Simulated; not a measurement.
# BSiH (singlet): correlated methods under varied settings at distance Si1–H3 = 1.238 Å

What do other methods and options give for BSiH (singlet) at this geometry, and how long do they take?

Program: an electronic-structure code, Gaussian basis. Level of theory: the settings change from run to run. These are calculated values, not measurements.

29 further runs of the same task are left out: 12 for a known fault of the program, 13 that didn't finish, 4 set aside as unsound or not needed.

## (1) The system

The geometry derives from a PBE0/def2-TZVP stationary point (not a proven minimum). One bond is set to the value named and the two fragments are kept rigid.

3 atoms, charge 0, spin multiplicity 1.

Atoms are counted from 1 here; the program's logs count them from 0.

Bond lengths: Si1–B2 2.039 Å, Si1–H3 1.238 Å. Angles: B2–Si1–H3 180.0°.

## (2) CASSCF(2,7)/cc-pVDZ

The input, in.yaml:

```yaml
crystal:
  periodic: [false, false, false]
  atoms:
    - {symbol: Si, position_ang: [0.000000, 0.000000, 0.266852]}
    - {symbol: B, position_ang: [0.000000, 0.000000, -1.771704]}
    - {symbol: H, position_ang: [0.000000, 0.000000, 1.504852]}
basis:
  gaussian: {orbitals: cc-pVDZ}
correlation: {active_space: {window: {electrons: 2, orbitals: 7}}}
accuracy: high
```

The run is started by

```console
$ dft run in.yaml --threads 1 --pin off --events-out ev --progress --plain --max-ram 2393MiB
```

What it wrote:

```text
Functional definition: HF
  name "HF"
  cite "Fock, Z. Phys. 61, 126 (1930) doi:10.1007/BF01340294"
  parent pbe
  exchange = exact_x
  correlation = 0
722 factors; integrals over basis functions are off by at most 3.8e-9 eV
mean field evaluation 1: about -8541.4800 eV, gradient 8.0e0 eV
mean field evaluation 2: about -8541.4825 eV, gradient 8.0e0 eV
mean field evaluation 4: about -8541.9539 eV, gradient 8.8e-1 eV
mean field evaluation 8: about -8541.9703 eV, gradient 2.2e-3 eV
mean field evaluation 16: about -8534.1239 eV, gradient 2.6e1 eV
mean field evaluation 32: about -8541.9700 eV, gradient 2.2e-1 eV
mean field -8541.97030313 eV, -313.9116186845 hartree, gradient 6.6e-9 eV, S^2 0.000000; 5 other end points of the search recorded, 0 dependent functions left out
reference -8541.97030313 eV, -313.9116186845 hartree; 10, 10 occupied and 27, 27 virtual orbitals, 722 factors
state -8543.14117143 eV, -313.9546473011 hartree
the orbitals are reached from a further start. From the first start the search ends at -8542.82406992 eV, -313.9429940355 hartree
Total energy: -8543.14117143 eV, -313.9546473011 hartree
```

Run time: 6.5 s. Hardware: 1 thread of Arm Neoverse V2, shared host.

From the report: 49 determinants; active occupations 1.86, 0.08, 0.04, 0.01, 0.00, 0.00, 0.00.

## (3) BCCD(T) on UHF/6-31G

Edit in.yaml of step 2 so:

```diff
@@ -7,4 +7,5 @@
 basis:
-  gaussian: {orbitals: cc-pVDZ}
-correlation: {active_space: {window: {electrons: 2, orbitals: 7}}}
-accuracy: high
+  gaussian: {orbitals: 6-31G, point_charges: [{charge: 1.00, position_ang: [2.504, 0.341, 0.201]}]}
+magnetization: {spin_polarized: true, initial_magnetization: 0}
+correlation: {method: bccd_t, electrons: outside_noble_gas}
+output: {forces: true}
```

Launched as before.

What it wrote, cut to the lines that bear on the results:

```text
Functional definition: HF
  name "HF"
  cite "Fock, Z. Phys. 61, 126 (1930) doi:10.1007/BF01340294"
  parent pbe
[...]
298 factors; integrals over basis functions are off by at most 1.2e-4 eV
[...]
mean field -8543.05671426 eV, -313.9515435573 hartree, gradient 2.6e-6 eV, S^2 0.901869; 16 other end points of the search recorded, 0 dependent functions left out
determinant -8543.05671426 eV, -313.9515435573 hartree, with singles and doubles -8545.66545765 eV, -314.0474131087 hartree
determinant -8542.79872710 eV, -313.9420627041 hartree, with singles and doubles -8545.47495570 eV, -314.0404122910 hartree
determinant -8542.63173180 eV, -313.9359257399 hartree, with singles and doubles -8545.56311160 eV, -314.0436519605 hartree
determinant -8542.37616986 eV, -313.9265340118 hartree, with singles and doubles -8544.63503153 eV, -314.0095456472 hartree
[...]
reference -8543.05671426 eV, -313.9515435573 hartree; 4, 4 occupied and 14, 14 virtual orbitals, 298 factors
second order -1.69971928 eV of doubles, -0.00000000 eV of singles
cycle   1  -2.60672130 eV  change    6.8e-3 eV  update   2.2e-2
[...]
cycle  27  -2.59110571 eV  change   -2.4e-7 eV  update   2.3e-7
perturbative correction -0.15792553 eV, -0.0058036561 hartree
WARN: the results are in doubt because among natural orbitals full CI differs from the method by +0.145 eV
[...]
Total energy: -8545.80574550 eV, -314.0525685921 hartree
Atom 0 at     0.000000     0.000000     0.266852 Å, force     3.047505     0.415016    -9.037744 eV/Å
Atom 1 at     0.000000     0.000000    -1.771704 Å, force    -0.527986    -0.071902     0.488378 eV/Å
Atom 2 at     0.000000     0.000000     1.504852 Å, force    -0.972933    -0.132497     8.559876 eV/Å
Dipole moment:    -0.733487    -0.099888    -0.189211 e Å
In doubt: among natural orbitals full CI differs from the method by +0.145 eV
```

Wall time 2.1 s (1 thread of Arm Neoverse V2, shared host).

From the report: ⟨S²⟩ of the determinant 0.902 (pure singlet: 0.00); correlation -2.7490 eV; largest double amplitude 0.10. The determinant is far from a pure spin state, so its energy mixes those of several spin states (harmless only where they are near-degenerate, as at dissociation). The program marks this result as in doubt; its last lines say why.

## (4) CISD/6-31++G**

The input, in.yaml:

```yaml
crystal:
  periodic: [false, false, false]
  atoms:
    - {symbol: Si, position_ang: [0.000000, 0.000000, 0.266852]}
    - {symbol: B, position_ang: [0.000000, 0.000000, -1.771704]}
    - {symbol: H, position_ang: [0.000000, 0.000000, 1.504852]}
basis:
  gaussian: {orbitals: "6-31++G**", point_charges: [{charge: -0.50, position_ang: [2.812, -0.911, 0.072]}]}
correlation: {active_space: {ras: {orbitals: [10, 0, 38], electrons: 20, max_holes: 2, max_particles: 2}, fixed_orbitals: true}}
output: {forces: true}
```

The command is unchanged.

What it wrote, cut to the lines that bear on the results:

```text
Functional definition: HF
  name "HF"
  cite "Fock, Z. Phys. 61, 126 (1930) doi:10.1007/BF01340294"
  parent pbe
[...]
411 factors; integrals over basis functions are off by at most 1.3e-3 eV
[...]
mean field -8542.02002651 eV, -313.9134459852 hartree, gradient 2.2e-6 eV, S^2 0.000000; 8 other end points of the search recorded, 0 dependent functions left out
reference -8542.02002651 eV, -313.9134459852 hartree; 10, 10 occupied and 38, 38 virtual orbitals, 411 factors
state -8546.83005777 eV, -314.0902113737 hartree
[...]
Total energy: -8546.83005777 eV, -314.0902113737 hartree
Atom 0 at     0.000000     0.000000     0.266852 Å, force     0.404335    -0.130992    -8.428060 eV/Å
Atom 1 at     0.000000     0.000000    -1.771704 Å, force    -0.014078     0.004561     0.279969 eV/Å
Atom 2 at     0.000000     0.000000     1.504852 Å, force     0.083761    -0.027136     8.068162 eV/Å
Dipole moment:     0.142868    -0.046285     0.701494 e Å
```

Run time: 16 s. Hardware: 1 thread of Arm Neoverse V2, shared host; peak memory 0.3 GiB.

From the report: 208,431 determinants.

## (5) CCSDT(Q) on RHF/6-31++G**

The input, in.yaml:

```yaml
crystal:
  periodic: [false, false, false]
  atoms:
    - {symbol: Si, position_ang: [0.000000, 0.000000, 0.266852]}
    - {symbol: B, position_ang: [0.000000, 0.000000, -1.771704]}
    - {symbol: H, position_ang: [0.000000, 0.000000, 1.504852]}
basis:
  gaussian: {orbitals: "6-31++G**"}
magnetization: {spin_polarized: false}
correlation: {method: ccsdt_q, electrons: valence, diis_vectors: 12}
scf: {lower_state_search: off}
output: {forces: true}
```

Same command.

What it wrote, cut to the lines that bear on the results:

```text
Functional definition: HF
  name "HF"
  cite "Fock, Z. Phys. 61, 126 (1930) doi:10.1007/BF01340294"
  parent pbe
[...]
728 factors; integrals over basis functions are off by at most 1.6e-7 eV
[...]
mean field -8541.46816566 eV, -313.8931654728 hartree, gradient 8.9e-6 eV, S^2 0.000000; 0 other end points of the search recorded, 0 dependent functions left out; unrestricted orbitals would lower it
6 core orbitals not correlated: weight in the atoms' cores, before any rotation towards them, 1.000 or more for the frozen orbitals, at most 0.000 for the correlated occupied ones
reference -8541.46816566 eV, -313.8931654728 hartree; 4, 4 occupied and 38, 38 virtual orbitals, 728 factors
second order -3.81573972 eV of doubles, -0.00000000 eV of singles
cycle   1  -4.41997687 eV  change   -6.0e-1 eV  update   1.1e-1
[...]
cycle  26  -5.25438817 eV  change    3.8e-7 eV  update   6.2e-7
perturbative correction -0.06557561 eV, -0.0024098593 hartree
WARN: these amplitudes may be one of several solutions (largest doubles amplitude 0.53, level shift 0.00 eV)
[...]
Total energy: -8546.78812944 eV, -314.0886705359 hartree
Atom 0 at     0.000000     0.000000     0.266852 Å, force    -0.000000    -0.000000    -8.011680 eV/Å
Atom 1 at     0.000000     0.000000    -1.771704 Å, force    -0.000000     0.000000    -0.191081 eV/Å
Atom 2 at     0.000000     0.000000     1.504852 Å, force     0.000000     0.000000     8.202761 eV/Å
Dipole moment:    -0.000000    -0.000000     0.556932 e Å
Checks for a lower state left out: starts, cluster_reference, orbital_swaps, neighbouring_geometries, increment
```

Wall time 58 s (1 thread of Arm Neoverse V2, shared host); peak memory 0.73 GiB.

From the report: correlation -5.3200 eV; T1 0.040; largest double amplitude 0.53. The report flags that the cluster equations may have other roots.

## (6) The runs in one table

 † marks a result that the program doubts.

```csv
level,correlated,functions,energy (eV),time
"CASSCF(2,7)/cc-pVDZ",,37,-8543.1412,6.5 s
BCCD(T) on UHF/6-31G (beside a point charge) †,outside noble gas,24,-8545.8057,2.1 s
CISD/6-31++G** (beside a point charge),all,48,-8546.8301,16 s
CCSDT(Q) on RHF/6-31++G** †,valence,48,-8546.7881,58 s
```

## (7) Outcome

| quantity | value |
| --- | --- |
| runs | 4 |
| quickest | BCCD(T) on UHF/6-31G (beside a point charge) †, 2.1 s |
| slowest | CCSDT(Q) on RHF/6-31++G** †, 58 s |

**Reading.** Total energies in different bases, with other cores or another treatment of relativity can't be set against each other. CCSDT(Q) on RHF/6-31++G** † took 28 times as long as BCCD(T) on UHF/6-31G (beside a point charge) †; the jobs differ in more than the method.
